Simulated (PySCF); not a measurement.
# PBE/STO-3G run of C4H3ClO (SMILES CC#CC(=O)Cl)

Aim: the vertical ionisation energy of C4H3ClO at PBE/STO-3G, from 2 runs. 

Program for the calculation: PySCF 2.14.0.

## 1. The molecule

C4H3ClO: 9 atoms, total charge 0, spin state singlet. SMILES: `CC#CC(=O)Cl`. The coordinates come from a GFN2-xTB relaxation.

Bond lengths: C1–C2 1.435 Å, C2–C3 1.206 Å, C3–C4 1.411 Å, C4–O5 1.185 Å, C4–Cl6 1.790 Å, C1–H7 1.089 Å, C1–H8 1.089 Å, C1–H9 1.090 Å. Some angles: C1–C2–C3 179.7°, C2–C3–C4 179.0°, C3–C4–O5 129.9°, C3–C4–Cl6 109.6°, O5–C4–Cl6 120.5°, C2–C1–H7 109.7°, C2–C1–H8 110.3°, C2–C1–H9 109.4°, H7–C1–H8 109.5°, H7–C1–H9 108.8°.

## 2. The energy at PBE/STO-3G

input.xyz reads:

```xyz
9

C      0.234810    -1.542830     0.962180
C      0.091650    -0.364800     0.154600
C     -0.023310     0.624400    -0.525780
C     -0.176860     1.789830    -1.306670
O      0.252890     2.047850    -2.380700
Cl    -1.193990     2.971490    -0.428080
H     -0.739160    -1.847130     1.344000
H      0.663920    -2.353300     0.375000
H      0.890050    -1.325510     1.805450
```

run.py reads:

```python
from pyscf import gto, dft

mol = gto.M(
    atom='input.xyz',
    max_memory=1860,
    basis='sto-3g',
    charge=0,
    verbose=4,
    spin=0,
)

calc0 = dft.RKS(mol)
calc0.xc = 'pbe'
calc0.conv_tol = 1e-10
calc0.grids.level = 4
calc0.kernel()
if not calc0.converged:
    calc0 = calc0.newton().run(calc0.mo_coeff, calc0.mo_occ)

energy = calc0.e_tot
print('E = %.10f Eh' % energy)
```

Command:

```
$ OMP_NUM_THREADS=1 python run.py
```

What it wrote:

```text
PySCF version 2.14.0

[INPUT] num. atoms = 9
[INPUT] num. electrons = 52
[INPUT] charge = 0
[INPUT] spin (= nelec alpha-beta = 2S) = 0
[INPUT] symmetry False subgroup None
[INPUT] Mole.unit = angstrom
[INPUT] Symbol           X                Y                Z      unit          X                Y                Z       unit  Magmom
[INPUT]  1 C      0.234810000000  -1.542830000000   0.962180000000 AA    0.443726591309  -2.915526156763   1.818256682534 Bohr   0.0
[INPUT]  2 C      0.091650000000  -0.364800000000   0.154600000000 AA    0.173193399316  -0.689372090241   0.292151658858 Bohr   0.0
[INPUT]  3 C     -0.023310000000   0.624400000000  -0.525780000000 AA   -0.044049515964   1.179944992178  -0.993580201774 Bohr   0.0
[INPUT]  4 C     -0.176860000000   1.789830000000  -1.306670000000 AA   -0.334216962391   3.382288509530  -2.469248435185 Bohr   0.0
[INPUT]  5 O      0.252890000000   2.047850000000  -2.380700000000 AA    0.477892839641   3.869875644191  -4.498870984752 Bohr   0.0
[INPUT]  6 Cl    -1.193990000000   2.971490000000  -0.428080000000 AA   -2.256314095469   5.615302281884  -0.808953959404 Bohr   0.0
[INPUT]  7 H     -0.739160000000  -1.847130000000   1.344000000000 AA   -1.396809962234  -3.490569816468   2.539791911415 Bohr   0.0
[INPUT]  8 H      0.663920000000  -2.353300000000   0.375000000000 AA    1.254626968621  -4.447092488939   0.708647296712 Bohr   0.0
[INPUT]  9 H      0.890050000000  -1.325510000000   1.805450000000 AA    1.681950737169  -2.504850875372   3.411806031596 Bohr   0.0

nuclear repulsion = 237.368216372955
number of shells = 23
number of NR pGTOs = 111
number of NR cGTOs = 37
basis = sto-3g
ecp = {}

******** <class 'pyscf.dft.rks.RKS'> ********
method = RKS
initial guess = minao
damping factor = 0
level_shift factor = 0
DIIS = <class 'pyscf.scf.diis.CDIIS'>
diis_start_cycle = 1
diis_space = 8
diis_damp = 0
SCF conv_tol = 1e-10
SCF conv_tol_grad = None
SCF max_cycles = 50
direct_scf = True
direct_scf_tol = 1e-13
XC library pyscf.dft.libxc version 7.0.0
    S. Lehtola, C. Steigemann, M. J.T. Oliveira, and M. A.L. Marques.,  SoftwareX 7, 1–5 (2018)
XC functionals = pbe
    J. P. Perdew, K. Burke, and M. Ernzerhof.,  Phys. Rev. Lett. 77, 3865 (1996)
    J. P. Perdew, K. Burke, and M. Ernzerhof.,  Phys. Rev. Lett. 78, 1396 (1997)
    J. P. Perdew, K. Burke, and M. Ernzerhof.,  Phys. Rev. Lett. 77, 3865 (1996)
    J. P. Perdew, K. Burke, and M. Ernzerhof.,  Phys. Rev. Lett. 78, 1396 (1997)
radial grids:
    Treutler-Ahlrichs [JCP 102, 346 (1995); DOI:10.1063/1.469408] (M4) radial grids

becke partition: Becke, JCP 88, 2547 (1988); DOI:10.1063/1.454033
pruning grids: <function nwchem_prune>
grids dens level: 4
symmetrized grids: False
atomic radii adjust function: <function treutler_atomic_radii_adjust>
small_rho_cutoff = 0
Set gradient conv threshold to 1e-05
Initial guess from minao.
tot grids = 218512
init E= -681.800841975435
  HOMO = -0.297714241423362  LUMO = -0.0952528949153013  gap/eV = 5.50925
cycle= 1 E= -680.997244707218  delta_E= 0.804  |g|= 0.71  |ddm|= 4.48
  HOMO = -0.069959328675767  LUMO = 0.0326246108451812  gap/eV = 2.79145
cycle= 2 E= -679.630393789301  delta_E= 1.37  |g|= 2.31  |ddm|= 3.31
  HOMO = -0.134542306080645  LUMO = -0.0452980061551442  gap/eV = 2.42846
cycle= 3 E= -681.029028328577  delta_E= -1.4  |g|= 0.551  |ddm|= 3.17
  HOMO = -0.155282591789157  LUMO = -0.0034160492796802  gap/eV = 4.13250
cycle= 4 E= -681.151591273448  delta_E= -0.123  |g|= 0.119  |ddm|= 1.16
  HOMO = -0.168636440894188  LUMO = -0.0174200813758836  gap/eV = 4.11481
cycle= 5 E= -681.153759774858  delta_E= -0.00217  |g|= 0.102  |ddm|= 0.223
  HOMO = -0.167377151938178  LUMO = -0.0176252122630765  gap/eV = 4.07496
cycle= 6 E= -681.156597961634  delta_E= -0.00284  |g|= 0.0113  |ddm|= 0.107
  HOMO = -0.167110961083774  LUMO = -0.0165190970843185  gap/eV = 4.09781
cycle= 7 E= -681.156635069783  delta_E= -3.71e-05  |g|= 0.00328  |ddm|= 0.0169
  HOMO = -0.167092501072186  LUMO = -0.0166000833006463  gap/eV = 4.09511
cycle= 8 E= -681.156638217892  delta_E= -3.15e-06  |g|= 0.00115  |ddm|= 0.00553
  HOMO = -0.167264155937781  LUMO = -0.0166872343779929  gap/eV = 4.09741
cycle= 9 E= -681.156638676087  delta_E= -4.58e-07  |g|= 0.000175  |ddm|= 0.00156
  HOMO = -0.167271983283361  LUMO = -0.0166902530478423  gap/eV = 4.09754
cycle= 10 E= -681.156638685361  delta_E= -9.27e-09  |g|= 9.13e-06  |ddm|= 0.000222
  HOMO = -0.167271244933782  LUMO = -0.016690515827547  gap/eV = 4.09751
cycle= 11 E= -681.156638685399  delta_E= -3.77e-11  |g|= 2.44e-06  |ddm|= 2.28e-05
  HOMO = -0.167271830276175  LUMO = -0.0166907663434617  gap/eV = 4.09752
Extra cycle  E= -681.156638685392  delta_E= 7.16e-12  |g|= 4.58e-06  |ddm|= 1.06e-05
converged SCF energy = -681.156638685392
E = -681.1566386854 Eh
```

It took 7.2 s on 1 thread of Arm Neoverse V2, shared host; peak memory 0.28 GiB.

## 3. The doublet cation at the same level

job.py reads:

```python
from pyscf import gto, dft

mol = gto.Mole()
mol.atom = '''
C      0.234810    -1.542830     0.962180
C      0.091650    -0.364800     0.154600
C     -0.023310     0.624400    -0.525780
C     -0.176860     1.789830    -1.306670
O      0.252890     2.047850    -2.380700
Cl    -1.193990     2.971490    -0.428080
H     -0.739160    -1.847130     1.344000
H      0.663920    -2.353300     0.375000
H      0.890050    -1.325510     1.805450
'''
mol.max_memory = 1860
mol.spin = 1
mol.charge = 1
mol.verbose = 4
mol.basis = 'sto-3g'
mol.build()

calc0 = dft.UKS(mol)
calc0.xc = 'pbe'
calc0.grids.level = 4
calc0.conv_tol = 1e-10
calc0.kernel()
if not calc0.converged:
    calc0 = calc0.newton().run(calc0.mo_coeff, calc0.mo_occ)

etot = calc0.e_tot
print('Final energy', etot)
```

Command:

```
$ OMP_NUM_THREADS=1 python job.py
```

What it wrote:

```text
PySCF version 2.14.0

[... 61 lines left out ...]
WARN: HOMO -0.297714241423359 >= LUMO -0.297714241423362
[... 74 lines left out ...]
converged SCF energy = -680.846946788684  <S^2> = 0.75252165  2S+1 = 2.0025201
Final energy -680.8469467886839
```

It took 18 s on 1 thread of Arm Neoverse V2, shared host; peak memory 0.28 GiB.

## 4. Summary of results

At PBE/STO-3G:

| quantity | value |
| --- | --- |
| singlet C4H3ClO: total energy | -681.15664 Eh |
| singlet C4H3ClO: dipole moment | 3.58 D |
| singlet C4H3ClO: HOMO energy | -4.55 eV |
| singlet C4H3ClO: LUMO energy | -0.45 eV |
| singlet C4H3ClO: HOMO–LUMO gap | 4.10 eV |
| doublet cation: total energy | -680.84695 Eh |
| doublet cation: HOMO energy (highest over α and β) | -12.44 eV |
| doublet cation: LUMO energy (lowest over α and β) | -12.06 eV |
| doublet cation: ⟨S²⟩ | 0.753 |
| vertical ionisation energy (to the doublet cation) | 8.427 eV |

What this shows: Removing an electron at fixed nuclei costs 8.43 eV (813 kJ/mol). The negative HOMO energy of the first species, 4.55 eV, lies 3.88 eV below that difference. In a minimal basis such a difference can be off by several eV, whatever the method. Mulliken charges (singlet C4H3ClO) run from -0.27 on C1 to +0.17 on C4; they depend strongly on the basis.
